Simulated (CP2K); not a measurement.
# C3H6 (SMILES C=CC) at B3LYP/6-31G(d) (spherical functions)

What is the vertical ionisation energy of C3H6 at B3LYP/6-31G* (spherical functions)? 

The calculation is run with CP2K 2026.2.

1 further run of the same task is left out (set aside as unsound or not needed).

**Measured values to compare with.**

From NIST CCCBDB, for the gas: dipole moment 0.36 D.

The results are compared with them further down.

### Step 1. The structure to begin with

C3H6 has 9 atoms, charge 0, and is taken as a singlet. SMILES: `C=CC`. The coordinates come from a PBE0-D4/def2-TZVP relaxation.

Bond lengths: C1–C2 1.325 Å, C2–C3 1.490 Å, C1–H4 1.086 Å, C1–H5 1.084 Å, C2–H6 1.088 Å, C3–H7 1.095 Å, C3–H8 1.095 Å, C3–H9 1.092 Å. Some angles: C1–C2–C3 125.1°, C1–C2–H6 118.7°, C3–C2–H6 116.2°, C2–C1–H4 121.4°, C2–C1–H5 121.6°, C2–C3–H7 111.0°, C2–C3–H8 111.0°, C2–C3–H9 111.5°, H4–C1–H5 117.0°, H7–C3–H8 106.6°.

### Step 2. A single-point energy at B3LYP/6-31G(d) (spherical functions)

The input, mol.inp:

```
&GLOBAL
   PROJECT_NAME mol
   RUN_TYPE ENERGY
   PRINT_LEVEL MEDIUM
&END GLOBAL

&FORCE_EVAL
   METHOD Quickstep
   &DFT
      BASIS_SET_FILE_NAME ./6_31gs.basis
      POTENTIAL_FILE_NAME POTENTIAL
      CHARGE 0
      MULTIPLICITY 1
      &QS
         METHOD GAPW
         EPS_DEFAULT 1.0E-10
      &END QS
      &MGRID
         CUTOFF 280
         REL_CUTOFF 50
         NGRIDS 4
      &END MGRID
      # isolated system
      &POISSON
         PERIODIC NONE
         POISSON_SOLVER MULTIPOLE
      &END POISSON
      &SCF
         SCF_GUESS ATOMIC
         EPS_SCF 1.0E-07
         MAX_SCF 100
         ADDED_MOS 5
         &DIAGONALIZATION
            ALGORITHM STANDARD
         &END DIAGONALIZATION
         &MIXING
            METHOD DIRECT_P_MIXING
            ALPHA 0.4
         &END MIXING
      &END SCF
      # functional
      &XC
         &XC_FUNCTIONAL
            &HYB_GGA_XC_B3LYP
            &END HYB_GGA_XC_B3LYP
         &END XC_FUNCTIONAL
         &HF
            FRACTION 0.2
            &SCREENING
               EPS_SCHWARZ 1.0E-10
               SCREEN_ON_INITIAL_P F
            &END SCREENING
            &INTERACTION_POTENTIAL
               POTENTIAL_TYPE COULOMB
            &END INTERACTION_POTENTIAL
            &MEMORY
               MAX_MEMORY 1050
            &END MEMORY
         &END HF
      &END XC
      &PRINT
         &MOMENTS
            PERIODIC F
            REFERENCE COM
            MAX_MOMENT 1
         &END MOMENTS
         &MO ON
            ENERGIES T
            OCCUPATION_NUMBERS T
            NDIGITS 6
            &EACH
               QS_SCF 0
            &END EACH
            ADD_LAST NUMERIC
         &END MO
         &LOWDIN ON
         &END LOWDIN
         &HIRSHFELD OFF
         &END HIRSHFELD
         &MO_MOLDEN ON
            NDIGITS 8
         &END MO_MOLDEN
      &END PRINT
   &END DFT
   # structure
   &SUBSYS
      &CELL
         ABC [angstrom] 10.4 9.6 9.8
         PERIODIC NONE
      &END CELL
      &COORD
         C      4.257800     5.491850     4.345250
         C      5.544800     5.204050     4.478050
         C      6.132100     4.394150     5.581850
         H      3.522400     5.140450     5.062850
         H      3.891700     6.087550     3.517250
         H      6.244200     5.579250     3.733150
         H      6.648800     3.512450     5.189750
         H      6.877600     4.971150     6.138250
         H      5.365300     4.058650     6.282750
      &END COORD
      &KIND C
         BASIS_SET 6-31Gs
         POTENTIAL ALL
         LEBEDEV_GRID 194
         RADIAL_GRID 100
      &END KIND
      &KIND H
         BASIS_SET 6-31Gs
         POTENTIAL ALL
         LEBEDEV_GRID 194
         RADIAL_GRID 100
      &END KIND
   &END SUBSYS
&END FORCE_EVAL
```

The run is started by

```
$ OMP_NUM_THREADS=1 cp2k.psmp -i mol.inp -o mol.out
```

Log:

```text
CP2K| version string:                                       CP2K version 2026.2
[...]
 GLOBAL| Method name                                                        CP2K
[...]
 GLOBAL| Run type                                                         ENERGY
[...]
 DFT| Spin restricted Kohn-Sham (RKS) calculation                            RKS
 DFT| Multiplicity                                                             1
[...]
 DFT| Charge                                                                   0
[...]
 FUNCTIONAL| HYB_GGA_XC_B3LYP:
[...]
 QS| Method:                                                                GAPW
[...]
 QS| Density cutoff [a.u.]:                                                140.0
[...]
 QS| Relative density cutoff [a.u.]:                                        25.0
[...]
                             - Atoms:                                          9
[...]
                             - Spherical basis functions:                     54
[...]
 Number of electrons:                                                         24
[...]
     1 P_Mix/Diag. 0.40E+00    1.6     0.54947770      -118.3498637235 -1.18E+02
[...]
    14 DIIS/Diag.  0.10E-06    1.0     0.00000006      -117.9041878144 -1.19E-12
  *** SCF run converged in    14 steps ***
[...]
  Overlap energy of the core charge distribution:               0.00001096533014
  Self energy of the core charge distribution:                -95.80108361036999
  Core Hamiltonian energy:                                    -18.84807435710515
  Hartree energy:                                              38.83666816977104
  Exchange-correlation energy:                                 -6.42520777165272
  Hartree-Fock Exchange energy:                                -3.53504808539624
[...]
                     Mulliken Population Analysis
 #  Atom  Element  Kind  Atomic population                           Net charge
       1     C        1          6.331141                             -0.331141
       2     C        1          6.035007                             -0.035007
       3     C        1          6.484476                             -0.484476
       4     H        2          0.870082                              0.129918
       5     H        2          0.865565                              0.134435
       6     H        2          0.876918                              0.123082
       7     H        2          0.844202                              0.155798
       8     H        2          0.844631                              0.155369
       9     H        2          0.847979                              0.152021
 # Total charge                             24.000000                 -0.000000
[...]
  Dipole moment [Debye]
    X=  0.3228815E+00 Y= -0.1283145E+00 Z=  0.1175944E+00  Total=      0.3668045
 ENERGY| Total FORCE_EVAL ( QS ) energy [hartree]           -117.904187814360242
[...]
```

Wall time 15 s (1 thread of Arm Neoverse V2, shared host); peak memory 0.55 GiB.

### Step 3. The doublet cation at the same level

The input, molecule.xyz:

```xyz
9

C     -1.129400     0.554100    -0.580200
C      0.157600     0.266300    -0.447400
C      0.744900    -0.543600     0.656400
H     -1.864800     0.202700     0.137400
H     -1.495500     1.149800    -1.408200
H      0.857000     0.641500    -1.192300
H      1.261600    -1.425300     0.264300
H      1.490400     0.033400     1.212800
H     -0.021900    -0.879100     1.357300
```

The input, molecule.inp:

```
&GLOBAL
   PROJECT_NAME molecule
   RUN_TYPE ENERGY
   PRINT_LEVEL MEDIUM
&END GLOBAL
&FORCE_EVAL
   METHOD QS
   &DFT
      BASIS_SET_FILE_NAME ./6_31gs.basis
      POTENTIAL_FILE_NAME POTENTIAL
      CHARGE 1
      MULTIPLICITY 2
      LSD T
      &QS
         METHOD GAPW
         EPS_DEFAULT 1.0E-10
      &END QS
      &MGRID
         CUTOFF 280
         REL_CUTOFF 50
         NGRIDS 4
      &END MGRID
      &POISSON
         PERIODIC NONE
         POISSON_SOLVER MULTIPOLE
      &END POISSON
      &SCF
         SCF_GUESS ATOMIC
         EPS_SCF 1.0E-06
         MAX_SCF 40
         &OT
            MINIMIZER DIIS
            PRECONDITIONER FULL_ALL
         &END OT
         &OUTER_SCF
            EPS_SCF 1.0E-06
            MAX_SCF 8
         &END OUTER_SCF
      &END SCF
      &XC
         &XC_FUNCTIONAL
            &HYB_GGA_XC_B3LYP
            &END HYB_GGA_XC_B3LYP
         &END XC_FUNCTIONAL
         &HF
            FRACTION 0.2
            &SCREENING
               EPS_SCHWARZ 1.0E-10
            &END SCREENING
            &MEMORY
               MAX_MEMORY 1050
            &END MEMORY
         &END HF
      &END XC
      &PRINT
         &MOMENTS
            PERIODIC F
            REFERENCE COM
            MAX_MOMENT 1
         &END MOMENTS
         &MO_CUBES
            NLUMO 1
            NHOMO -1
            WRITE_CUBE F
         &END MO_CUBES
         &LOWDIN ON
         &END LOWDIN
         &HIRSHFELD OFF
         &END HIRSHFELD
      &END PRINT
   &END DFT
   &SUBSYS
      &CELL
         ABC 10.4 9.6 9.8
         PERIODIC NONE
      &END CELL
      &TOPOLOGY
         COORD_FILE_NAME molecule.xyz
         COORD_FILE_FORMAT XYZ
         &CENTER_COORDINATES
         &END CENTER_COORDINATES
      &END TOPOLOGY
      &KIND C
         BASIS_SET 6-31Gs
         POTENTIAL ALL
         LEBEDEV_GRID 194
         RADIAL_GRID 100
      &END KIND
      &KIND H
         BASIS_SET 6-31Gs
         POTENTIAL ALL
         LEBEDEV_GRID 194
         RADIAL_GRID 100
      &END KIND
   &END SUBSYS
&END FORCE_EVAL
```

The run is started by

```
$ OMP_NUM_THREADS=1 cp2k.psmp -i molecule.inp > molecule.out 2>&1
```

Log (excerpt; [...] marks lines left out):

```text
CP2K| version string:                                       CP2K version 2026.2
[...]
 GLOBAL| Method name                                                        CP2K
[...]
 GLOBAL| Run type                                                         ENERGY
[...]
 DFT| Spin unrestricted (spin-polarized) Kohn-Sham calculation               UKS
 DFT| Multiplicity                                                             2
[...]
 DFT| Charge                                                                   1
[...]
 FUNCTIONAL| HYB_GGA_XC_B3LYP:
[...]
 QS| Method:                                                                GAPW
[...]
 QS| Density cutoff [a.u.]:                                                140.0
[...]
 QS| Relative density cutoff [a.u.]:                                        25.0
[...]
                             - Atoms:                                          9
[...]
                             - Spherical basis functions:                     54
[...]
 Number of electrons:                                                         12
[...]
     1 OT DIIS     0.15E+00    2.3     0.15452022      -110.8934168311 -1.11E+02
[...]
    10 OT DIIS     0.15E+00    1.7     0.00000059      -117.5518540858 -4.20E-10
  *** SCF run converged in    10 steps ***
[...]
  Overlap energy of the core charge distribution:               0.00001096533014
  Self energy of the core charge distribution:                -95.80108361036999
  Core Hamiltonian energy:                                    -19.12480140515548
  Hartree energy:                                              39.14640817593426
  Exchange-correlation energy:                                 -6.16945999650511
  Hartree-Fock Exchange energy:                                -3.48215239988833
[...]
                     Mulliken Population Analysis
 #  Atom  Element  Kind  Atomic population (alpha,beta) Net charge  Spin moment
       1     C        1         3.380812     2.783682    -0.164495     0.597130
       2     C        1         3.153374     2.785510     0.061116     0.367864
       3     C        1         3.275265     3.266643    -0.541907     0.008622
       4     H        2         0.348406     0.373612     0.277983    -0.025206
[...]
  Dipole moment [Debye]
    X= -0.5513604E+00 Y=  0.5205830E+00 Z= -0.6708875E+00  Total=      1.0124698
[...]
 HOMO - LUMO gap [eV] :    4.084346
 ENERGY| Total FORCE_EVAL ( QS ) energy [hartree]           -117.551854085808358
[...]
```

It took 86 s on 1 thread of Arm Neoverse V2, shared host; peak memory 0.68 GiB.

### Step 4. Summary of results

Level: B3LYP/6-31G* (spherical functions).

```
                                          quantity          value
                        singlet C3H6: total energy  -117.90419 Eh
                       singlet C3H6: dipole moment         0.37 D
                         singlet C3H6: HOMO energy       -6.81 eV
                         singlet C3H6: LUMO energy        0.83 eV
                       singlet C3H6: HOMO–LUMO gap        7.64 eV
                      doublet cation: total energy  -117.55185 Eh
doublet cation: HOMO energy (highest over α and β)      -15.57 eV
 doublet cation: LUMO energy (lowest over α and β)      -12.33 eV
                              doublet cation: ⟨S²⟩          0.752
vertical ionisation energy (to the doublet cation)       9.587 eV
```

The vertical ionisation energy comes to 9.59 eV (221 kcal/mol). −ε(HOMO) before ionisation, 6.81 eV, is 2.78 eV below this ionisation energy. At B3LYP/6-31G*: Experiment gives 0.36 D for the dipole moment (NIST CCCBDB), so the computed value is within 0.01 D.
